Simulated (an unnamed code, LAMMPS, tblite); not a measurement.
## How well does each level of theory give the bulk modulus B0 of wurtzite CdS?

Reference value: 60.7 GPa (measured, temperature not stated, no zero-point or thermal correction, our sources range from 60.7 to 65.0; as tabulated in Toher et al. (2017), arXiv:1611.05714).

| level (code) | value (GPa) | cell (Å³/atom) | difference (%) |
|---|---|---|---|
| ionic model grunwald2012 (rigid ions, LAMMPS) | 55.1 | 24.71 | -9.2 |
| GFN1-xTB (tblite) | 42.3 | 27.19 | -30 |
| LDA (unnamed code) | 67.8 | 23.85 | +11.7 |
| PBE (unnamed code) | 53.2 | 26.04 | -12.4 |
| PBEsol (unnamed code) | 61.2 | 24.71 | +0.8 |
| PBE-D3(BJ) (unnamed code) | 58.7 | 25.08 | -3.3 |
| PBEsol-D3(BJ) (unnamed code) | 66.0 | 24.01 | +8.7 |
| r²SCAN-D4 (unnamed code) | 62.2 | 25.11 | +2.5 |
| r²SCAN+rVV10 (unnamed code) | 62.9 | 25.05 | +3.6 |

The reference's temperature isn't stated, so close values are not ranked against it. Off by more than 20 %, or 28 % on the side where a correction would as a rule narrow the miss (bounds picked here): GFN1-xTB (-30 %).

The measured value isn't corrected to a static lattice, so vibrations enter the comparison. A static lattice is as a rule stiffer than a warm one, by over a tenth in soft solids.  GFN1-xTB: the method was fitted mainly to molecules. GFN1-xTB: the run uses a supercell at the zone centre in place of a k mesh. Each level is taken at its own relaxed cell. Cutoffs differ between the levels. The unnamed code's density-functional and Hartree–Fock values are scalar-relativistic unless marked +SOC, with PAW data made under PBE.

Empirical potentials (ionic model grunwald2012) are fitted to chosen data: where that held the value shown, agreement is built in, and what lay outside the fit can be far off.

Differences are worked out from the printed values.

The unnamed code is an electronic-structure program.
